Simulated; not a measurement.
# Polymorphs of Ti2Se

Method: DFT PBE, scalar-relativistic, plane waves, PAW. Settings: cutoff 420 eV, Γ-centred meshes no coarser than 0.19 Å⁻¹ for metals and 0.3 Å⁻¹ for insulators (2π included), Gaussian smearing.

These are static lattice energies at zero pressure. Only the structures computed here compete, so a lower one can exist. For metals, differences of a few meV/atom aren't resolved. No run is spin-polarised.

| # | started from | space group | atoms | V (Å³/atom) | ΔE (meV/atom) | gap on mesh (eV) |
| --- | --- | --- | --- | --- | --- | --- |
| 1 | database cell | Pnnm (No. 58) | 36 | 16.4 | 0 | 0.00 |
| 2 | MoSi2 (C11b) type | I4/mmm (No. 139) | 3 | 16.2 | 271 | 0.00 |
| 3 | marcasite type | Pnnm (No. 58) | 6 | 18.8 | 375 | 0.00 |
| 4 | sites of a reported Hg2Rh cell | P4/mmm (No. 123) | 3 | 18.4 | 507 | 0.00 |

The lowest structure: Space group Pnnm (No. 58), orthorhombic, a = 11.759 Å, b = 14.560 Å, c = 3.446 Å. Ti on Wyckoff site g (4 atoms of the primitive cell) has 4 Se at 2.60–2.66 Å and 4 Ti at 2.89–2.97 Å (next Ti at 3.32 Å); Ti on Wyckoff site g (4 atoms of the primitive cell) has 3 Se at 2.58–2.64 Å, 1 Se at 2.79 Å and 4 Ti at 2.81–2.92 Å (next Ti at 3.33 Å); around Ti on Wyckoff site g (4 atoms of the primitive cell) lie 3 Se at 2.55–2.61 Å and 7 Ti at 2.81–3.01 Å (next Ti at 3.26 Å); Ti on Wyckoff site g (4 atoms of the primitive cell) has 3 Se at 2.62–2.74 Å, 6 Ti at 2.89–2.97 Å, 3 Ti at 3.14–3.23 Å and 2 Ti at 3.45 Å; around Ti on Wyckoff site g (4 atoms of the primitive cell) lie 5 Se at 2.57–2.58 Å and 2 Ti at 2.90 Å (next Ti at 3.16 Å). Its energy against the elements is -0.83 eV/atom. Formation energies are uncorrected and refer to the lowest elemental structures computed at the same level.

```
Ti Se
1.0
    11.75873    0.00000    0.00000
     0.00000   14.55987    0.00000
     0.00000    0.00000    3.44606
Ti Se
24 12
Direct
  0.35528 0.52042 0.50000
  0.88595 0.42609 0.00000
  0.91410 0.57650 0.50000
  0.97092 0.10857 0.50000
  0.61405 0.92609 0.50000
  0.64472 0.47958 0.50000
  0.47092 0.39143 0.00000
  0.38595 0.07391 0.50000
  0.18750 0.79472 0.00000
  0.09114 0.26039 0.00000
  0.81250 0.20528 0.00000
  0.08590 0.42350 0.50000
  0.85528 0.97958 0.00000
  0.52908 0.60857 0.00000
  0.02908 0.89143 0.50000
  0.41410 0.92350 0.00000
  0.59114 0.23961 0.50000
  0.58590 0.07650 0.00000
  0.11405 0.57391 0.00000
  0.14472 0.02042 0.00000
  0.31250 0.29472 0.50000
  0.40886 0.76039 0.50000
  0.90886 0.73961 0.00000
  0.68750 0.70528 0.50000
  0.31233 0.65002 0.00000
  0.18767 0.15002 0.50000
  0.56758 0.79426 0.00000
  0.93242 0.29426 0.50000
  0.74506 0.08623 0.50000
  0.68767 0.34998 0.00000
  0.43242 0.20574 0.00000
  0.24506 0.41377 0.00000
  0.06758 0.70574 0.50000
  0.81233 0.84998 0.50000
  0.75494 0.58623 0.00000
  0.25494 0.91377 0.50000
```

The second: Space group I4/mmm (No. 139), tetragonal, a = 3.363 Å, c = 8.595 Å. Around Ti lie 5 Se at 2.76–2.90 Å, 5 Ti at 2.80–2.81 Å and 4 Ti at 3.36 Å; Se is coordinated by 10 Ti at 2.76–2.90 Å and 4 Se at 3.36 Å.

Run times: 9 of the runs behind this (inputs of 2 to 36 atoms) took 5.6 s to 23 min of wall time each (median 72 s), on 1 to 8 threads of Arm Neoverse V1 or Arm Neoverse V2 (where recorded). Launch command of the longest: `dft run input.yaml --threads 8 --pin off --max-ram 20480MiB --backend cpu --events-out ev --progress --plain --runs-dir out`. Some hosts were shared with other jobs. The program was a development build.
